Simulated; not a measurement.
## ScSi$_{2}$: computed properties

Method: DFT PBEsol, scalar-relativistic, plane waves, PAW.

Settings: cutoff 420 eV, Γ-centred mesh 12×12×12 on the computed 3-atom cell, Gaussian smearing of 0.10 eV; no spin polarisation.

The structure is relaxed at this level of theory with its symmetry kept. Whether it is the stable form of this composition wasn't checked.

```
Sc Si
1.0
     4.00807    0.00000    0.00000
    -2.00403    3.47109    0.00000
     0.00000    0.00000    3.54567
Sc Si
1 2
Direct
  0.00000 0.00000 0.00000
  0.33333 0.66667 0.50000
  0.66667 0.33333 0.50000
```

```json
{
 "Space group": "P6/mmm (No. 191)",
 "Volume per atom": "16.44 Å³",
 "Formation energy from the elements' standard states (uncorrected)": "-0.461 eV/atom",
 "Kohn–Sham band gap": "none (metal)",
 "Density of states at the Fermi level": "1.90 states/eV per cell",
 "Löwdin character within 0.5 eV of the Fermi level": "Sc 3d 41 %, Si 3p 32 %, Si 3s 16 %, unprojected 8 %",
 "Bulk modulus": "97 GPa",
 "Its pressure derivative": "3.9",
 "Bader charges (e)": "Sc (1 in the cell) 1.39, Si (2 in the cell) -0.69"
}
```

Timing: 11 of the runs behind this (inputs of 2 to 3 atoms) needed 0.85 to 37 s of wall time each (median 25 s), on 1 to 2 threads of Arm Neoverse N1 or Arm Neoverse V1 (where recorded). Some hosts were shared, and the program was a development build.
